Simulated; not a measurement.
# AlO (doublet): one geometry, many settings, part 2 of 2

Gaussian basis; the settings change from run to run. The steps go on from the part before.

## 5. BCCD(T) on UHF/def2-mTZVP

File in.yaml:

```yaml
crystal:
  periodic: [false, false, false]
  atoms:
    - {symbol: Al, position_ang: [0.000000, 0.000000, 0.000000]}
    - {symbol: O, position_ang: [0.000000, 0.000000, 1.636900]}
basis:
  gaussian: {orbitals: def2-mTZVP}
magnetization: {spin_polarized: true, initial_magnetization: 1}
hamiltonian: {pseudopotentials: {relativity: scalar}}
correlation: {method: bccd_t, electrons: outside_noble_gas}
output: {forces: true}
```

Command:

```bash
> dft run in.yaml --threads 1 --pin off --events-out ev --progress --plain --max-ram 2393MiB
```

The program printed:

```text
Functional definition: HF
  name "HF"
  cite "Fock, Z. Phys. 61, 126 (1930) doi:10.1007/BF01340294"
  parent pbe
  exchange = exact_x
  correlation = 0
401 factors; integrals over basis functions are off by at most 8.3e-4 eV
mean field evaluation 1: about -8625.1336 eV, gradient 3.8e1 eV
mean field evaluation 2: about -8625.1485 eV, gradient 3.8e1 eV
mean field evaluation 4: about -8631.4355 eV, gradient 3.5e0 eV
mean field evaluation 8: about -8631.6766 eV, gradient 7.9e-1 eV
mean field evaluation 16: about -8631.8958 eV, gradient 7.3e-3 eV
mean field evaluation 32: about -8632.2542 eV, gradient 3.6e-1 eV
mean field evaluation 64: about -8631.2566 eV, gradient 3.4e0 eV
mean field evaluation 96: about -8631.0810 eV, gradient 4.4e0 eV
mean field evaluation 128: about -8632.2185 eV, gradient 1.6e0 eV
mean field evaluation 160: about -8631.8863 eV, gradient 3.9e-1 eV
mean field evaluation 192: about -8632.2444 eV, gradient 1.3e-6 eV
mean field evaluation 224: about -8629.6853 eV, gradient 1.6e-6 eV
mean field evaluation 256: about -8632.2389 eV, gradient 3.9e-1 eV
mean field evaluation 288: about -8627.3732 eV, gradient 2.1e1 eV
mean field evaluation 320: about -8626.6718 eV, gradient 8.3e0 eV
mean field evaluation 352: about -8631.3299 eV, gradient 4.3e-1 eV
mean field evaluation 384: about -8627.1502 eV, gradient 1.3e1 eV
mean field evaluation 416: about -8628.2203 eV, gradient 8.4e-1 eV
mean field evaluation 448: about -8632.2444 eV, gradient 1.3e-6 eV
mean field evaluation 480: about -8632.2345 eV, gradient 2.0e-1 eV
mean field evaluation 512: about -8628.8456 eV, gradient 7.3e0 eV
mean field evaluation 544: about -8627.3716 eV, gradient 7.1e0 eV
mean field evaluation 576: about -8632.2582 eV, gradient 3.3e-4 eV
mean field evaluation 608: about -8624.4657 eV, gradient 2.4e1 eV
mean field evaluation 640: about -8625.3803 eV, gradient 1.6e1 eV
mean field evaluation 672: about -8629.3671 eV, gradient 4.5e0 eV
mean field evaluation 704: about -8631.2668 eV, gradient 4.3e-1 eV
mean field evaluation 736: about -8631.4005 eV, gradient 2.0e0 eV
mean field evaluation 768: about -8631.2233 eV, gradient 1.4e0 eV
mean field evaluation 800: about -8631.6879 eV, gradient 2.2e0 eV
mean field evaluation 832: about -8628.4835 eV, gradient 9.5e-2 eV
mean field evaluation 864: about -8628.2840 eV, gradient 1.8e-2 eV
mean field evaluation 896: about -8628.2316 eV, gradient 1.3e-2 eV
mean field evaluation 928: about -8626.9171 eV, gradient 2.2e-3 eV
mean field evaluation 960: about -8626.7642 eV, gradient 3.4e-3 eV
mean field evaluation 992: about -8626.1490 eV, gradient 3.3e-3 eV
mean field evaluation 1024: about -8626.1827 eV, gradient 5.0e-2 eV
mean field evaluation 1056: about -8628.9105 eV, gradient 8.6e-1 eV
mean field evaluation 1088: about -8632.2444 eV, gradient 4.3e-3 eV
mean field evaluation 1120: about -8631.3456 eV, gradient 5.6e-1 eV
mean field evaluation 1152: about -8628.9256 eV, gradient 1.3e-1 eV
mean field evaluation 1184: about -8626.9171 eV, gradient 1.7e-4 eV
mean field evaluation 1216: about -8628.4837 eV, gradient 4.5e-4 eV
mean field evaluation 1248: about -8628.2627 eV, gradient 2.8e-1 eV
mean field evaluation 1280: about -8629.6697 eV, gradient 5.3e-1 eV
mean field evaluation 1312: about -8630.5093 eV, gradient 5.1e0 eV
mean field evaluation 1344: about -8621.9469 eV, gradient 6.3e0 eV
mean field evaluation 1376: about -8618.8443 eV, gradient 2.1e1 eV
mean field evaluation 1408: about -8630.8530 eV, gradient 4.9e0 eV
mean field evaluation 1440: about -8622.4543 eV, gradient 2.4e-4 eV
mean field evaluation 1472: about -8631.5467 eV, gradient 7.1e-1 eV
mean field evaluation 1504: about -8623.6612 eV, gradient 1.2e1 eV
mean field evaluation 1536: about -8632.2444 eV, gradient 8.3e-3 eV
mean field evaluation 1568: about -8631.1718 eV, gradient 1.6e0 eV
mean field evaluation 1600: about -8631.8958 eV, gradient 1.1e-2 eV
mean field evaluation 1632: about -8631.7893 eV, gradient 2.3e0 eV
mean field evaluation 1664: about -8631.2976 eV, gradient 3.2e-1 eV
mean field evaluation 1696: about -8628.2839 eV, gradient 4.4e-2 eV
mean field evaluation 1728: about -8629.6853 eV, gradient 3.8e-3 eV
mean field evaluation 1760: about -8628.2316 eV, gradient 5.5e-4 eV
mean field evaluation 1792: about -8626.9171 eV, gradient 1.5e-3 eV
mean field evaluation 1824: about -8631.5540 eV, gradient 7.3e-1 eV
mean field evaluation 1856: about -8631.4528 eV, gradient 6.8e-1 eV
mean field evaluation 1888: about -8632.2365 eV, gradient 6.3e-1 eV
mean field evaluation 1920: about -8631.4195 eV, gradient 4.8e0 eV
mean field evaluation 1952: about -8631.3013 eV, gradient 1.0e0 eV
mean field evaluation 1984: about -8628.9259 eV, gradient 7.0e-3 eV
mean field evaluation 2016: about -8631.2438 eV, gradient 6.1e-1 eV
mean field evaluation 2048: about -8631.4014 eV, gradient 2.0e0 eV
mean field evaluation 2080: about -8627.2647 eV, gradient 1.1e1 eV
mean field evaluation 2112: about -8631.4009 eV, gradient 2.0e0 eV
mean field -8632.25819411 eV, -317.2296374788 hartree, gradient 9.2e-6 eV, S^2 0.872248; 20 other end points of the search recorded, 0 dependent functions left out
determinant -8632.25819411 eV, -317.2296374788 hartree, with singles and doubles -8638.20569404 eV, -317.4482040697 hartree
determinant -8632.24440348 eV, -317.2291306826 hartree, with singles and doubles -8638.16092971 eV, -317.4465590109 hartree
determinant -8631.89581313 eV, -317.2163202234 hartree, with singles and doubles -8638.72506491 eV, -317.4672905972 hartree
determinant -8629.68531869 eV, -317.1350860512 hartree, with singles and doubles -8634.72055321 eV, -317.3201275068 hartree
determinant -8628.92594787 eV, -317.1071796880 hartree, with singles and doubles -8634.38823412 eV, -317.3079150053 hartree
determinant -8632.25819411 eV, -317.2296374788 hartree, with singles and doubles -8638.14505233 eV, -317.4459755281 hartree
determinant -8631.89581313 eV, -317.2163202234 hartree, with singles and doubles -8638.77242605 eV, -317.4690310870 hartree
6 core orbitals not correlated: weight in the atoms' cores, before any rotation towards them, 1.000 or more for the frozen orbitals, at most 0.000 for the correlated occupied ones
reference -8631.89581313 eV, -317.2163202234 hartree; 5, 4 occupied and 35, 36 virtual orbitals, 401 factors
second order -6.00078524 eV of doubles, -0.00000000 eV of singles
cycle   1  -6.58085914 eV  change    3.0e-1 eV  update   1.0e-1
cycle   2  -6.79124118 eV  change   -2.1e-1 eV  update   5.5e-2
cycle   3  -6.79771039 eV  change   -6.5e-3 eV  update   1.8e-2
cycle   4  -6.76405048 eV  change    3.4e-2 eV  update   1.2e-2
cycle   5  -6.75859280 eV  change    5.5e-3 eV  update   8.5e-3
cycle   6  -6.75808204 eV  change    5.1e-4 eV  update   5.6e-3
cycle   7  -6.74952535 eV  change    8.6e-3 eV  update   2.8e-3
cycle   8  -6.74595841 eV  change    3.6e-3 eV  update   1.4e-3
cycle   9  -6.74544276 eV  change    5.2e-4 eV  update   5.7e-4
cycle  10  -6.74525403 eV  change    1.9e-4 eV  update   2.1e-4
cycle  11  -6.74535071 eV  change   -9.7e-5 eV  update   9.8e-5
cycle  12  -6.74524657 eV  change    1.0e-4 eV  update   4.1e-5
cycle  13  -6.74523821 eV  change    8.4e-6 eV  update   1.6e-5
cycle  14  -6.74525937 eV  change   -2.1e-5 eV  update   6.4e-6
cycle  15  -6.74525483 eV  change    4.5e-6 eV  update   3.3e-6
cycle  16  -6.74525613 eV  change   -1.3e-6 eV  update   2.0e-6
cycle  17  -6.74525651 eV  change   -3.7e-7 eV  update   1.5e-6
cycle  18  -6.74525572 eV  change    7.9e-7 eV  update   9.8e-7
perturbative correction -0.48410559 eV, -0.0177905523 hartree
the calculation of the forces begins
Total energy: -8639.12517444 eV, -317.4819943512 hartree
Relativity: scalar
Atom 0 at     0.000000     0.000000     0.000000 Å, force     0.000000    -0.000000    -0.107253 eV/Å
Atom 1 at     0.000000     0.000000     1.636900 Å, force    -0.000000    -0.000000     0.107253 eV/Å
Dipole moment:    -0.000000     0.000000    -0.891282 e Å
```

Wall time 16 s (1 thread of Arm Neoverse V2, shared host).

From the report: ⟨S²⟩ of the determinant 0.800 (pure doublet: 0.75); correlation -7.2294 eV; largest double amplitude 0.06.

## 6. CCSDTQ/STO-3G

File in.yaml:

```yaml
crystal:
  periodic: [false, false, false]
  atoms:
    - {symbol: Al, position_ang: [0.000000, 0.000000, 0.000000]}
    - {symbol: O, position_ang: [0.000000, 0.000000, 1.636900]}
basis:
  gaussian: {orbitals: STO-3G}
magnetization: {spin_polarized: true, initial_magnetization: 1}
hamiltonian: {xc: {name: B3LYP}}
correlation: {method: ccsdtq, electrons: valence}
output: {forces: true}
```

Same command.

The program printed:

```text
Functional definition: B3LYP
  name "B3LYP"
  cite "Stephens, Devlin, Chabalowski & Frisch, J. Phys. Chem. 98, 11623 (1994) doi:10.1021/j100096a001"
  cite "Becke, Phys. Rev. A 38, 3098 (1988) doi:10.1103/PhysRevA.38.3098"
  cite "Lee, Yang & Parr, Phys. Rev. B 37, 785 (1988) doi:10.1103/PhysRevB.37.785"
  cite "Vosko, Wilk & Nusair, Can. J. Phys. 58, 1200 (1980) doi:10.1139/p80-159"
  parameter a0 = 0.2
  parameter ax = 0.72
  parameter ac = 0.81
  exchange = (1 - a0 - ax)*slater_x + ax*b88_x + a0*exact_x
  correlation = (1 - ac)*vwn_rpa_c + ac*lyp_c
223 factors; integrals over basis functions are off by at most 3.1e-8 eV
mean field evaluation 1: about -8523.6525 eV, gradient 3.0e1 eV
mean field evaluation 2: about -8523.6498 eV, gradient 3.0e1 eV
mean field evaluation 4: about -8532.8751 eV, gradient 6.0e0 eV
mean field evaluation 8: about -8532.8749 eV, gradient 6.0e0 eV
mean field evaluation 16: about -8533.0040 eV, gradient 1.0e0 eV
mean field evaluation 32: about -8496.9301 eV, gradient 2.8e1 eV
mean field -8533.12924756 eV, -313.5867158852 hartree, gradient 9.5e-6 eV, S^2 0.756486; 2 other end points of the search recorded, 0 dependent functions left out
6 core orbitals not correlated: weight in the atoms' cores, before any rotation towards them, 1.000 or more for the frozen orbitals, at most 0.000 for the correlated occupied ones
reference -8510.06380086 eV, -312.7390763532 hartree; 5, 4 occupied and 3, 4 virtual orbitals, 223 factors
second order -3.08239109 eV of doubles, -0.41510279 eV of singles
cycle   1  -2.30540037 eV  change     1.1e0 eV  update   2.4e-1
cycle   2  -3.18503134 eV  change   -8.8e-1 eV  update   2.2e-1
cycle   3  -3.26895667 eV  change   -8.4e-2 eV  update   4.0e-2
cycle   4  -3.46407120 eV  change   -2.0e-1 eV  update   4.0e-2
cycle   5  -3.46470484 eV  change   -6.3e-4 eV  update   3.0e-2
cycle   6  -3.49245046 eV  change   -2.8e-2 eV  update   8.2e-3
cycle   7  -3.48983614 eV  change    2.6e-3 eV  update   4.1e-3
cycle   8  -3.47776366 eV  change    1.2e-2 eV  update   2.5e-3
cycle   9  -3.47883940 eV  change   -1.1e-3 eV  update   1.2e-3
cycle  10  -3.48228829 eV  change   -3.4e-3 eV  update   8.9e-4
cycle  11  -3.48070926 eV  change    1.6e-3 eV  update   5.2e-4
cycle  12  -3.48047694 eV  change    2.3e-4 eV  update   4.0e-4
cycle  13  -3.48068175 eV  change   -2.0e-4 eV  update   1.9e-4
cycle  14  -3.48122991 eV  change   -5.5e-4 eV  update   1.5e-4
cycle  15  -3.48095471 eV  change    2.8e-4 eV  update   1.2e-4
cycle  16  -3.48085975 eV  change    9.5e-5 eV  update   2.9e-5
cycle  17  -3.48088916 eV  change   -2.9e-5 eV  update   2.4e-5
cycle  18  -3.48092442 eV  change   -3.5e-5 eV  update   1.1e-5
cycle  19  -3.48091166 eV  change    1.3e-5 eV  update   3.9e-6
cycle  20  -3.48091666 eV  change   -5.0e-6 eV  update   3.3e-6
cycle  21  -3.48091701 eV  change   -3.5e-7 eV  update   6.0e-7
cycle  22  -3.48091636 eV  change    6.6e-7 eV  update   3.6e-7
cycle  23  -3.48091661 eV  change   -2.6e-7 eV  update   1.8e-7
WARN: these amplitudes may be one of several solutions (largest doubles amplitude 0.13, level shift 0.25 eV)
the calculation of the forces begins
Total energy: -8513.54471748 eV, -312.8669976794 hartree
Atom 0 at     0.000000     0.000000     0.000000 Å, force    -0.000000     0.000000     1.582096 eV/Å
Atom 1 at     0.000000     0.000000     1.636900 Å, force     0.000000    -0.000000    -1.582096 eV/Å
Dipole moment:    -0.000000    -0.000000    -0.510851 e Å
```

Wall time 41 s (1 thread of Arm Neoverse V2, shared host); peak memory 0.25 GiB.

From the report: ⟨S²⟩ of the determinant 0.756 (pure doublet: 0.75); correlation -3.4809 eV; T1 0.022; largest double amplitude 0.13. The orbitals are Kohn-Sham ones, so correlation energy and T1 don't compare with those on Hartree-Fock orbitals. The report flags that the cluster equations may have other roots.

## 7. All runs side by side

 † marks a result that the program doubts.

```
                                        level         correlated  functions  energy (eV)   time
     MP2 on ROHF/aug-cc-pVDZ (relativity set)                all         50   -8637.0679  2.5 s
MRCISD+Q(1,5)/6-31G (beside a point charge) †            valence         22   -8621.1613  1.9 s
              MRCISD+Q(relaxed)(3,7)/def2-SVP  outside noble gas         32   -8620.8765  3.6 s
   BCCD(T) on UHF/def2-mTZVP (relativity set)  outside noble gas         46   -8639.1252   16 s
          CCSDTQ/STO-3G (on B3LYP orbitals) †            valence         14   -8513.5447   41 s
```

## 8. Summary of results

What follows sums up all 2 parts.

| quantity | value |
| --- | --- |
| runs | 5 |
| quickest | MRCISD+Q(1,5)/6-31G (beside a point charge) †, 1.9 s |
| slowest | CCSDTQ/STO-3G (on B3LYP orbitals) †, 41 s |

What this shows: Total energies in different bases, with other cores or another treatment of relativity can't be set against each other. CCSDTQ/STO-3G (on B3LYP orbitals) † took 21 times as long as MRCISD+Q(1,5)/6-31G (beside a point charge) †; the jobs differ in more than the method.
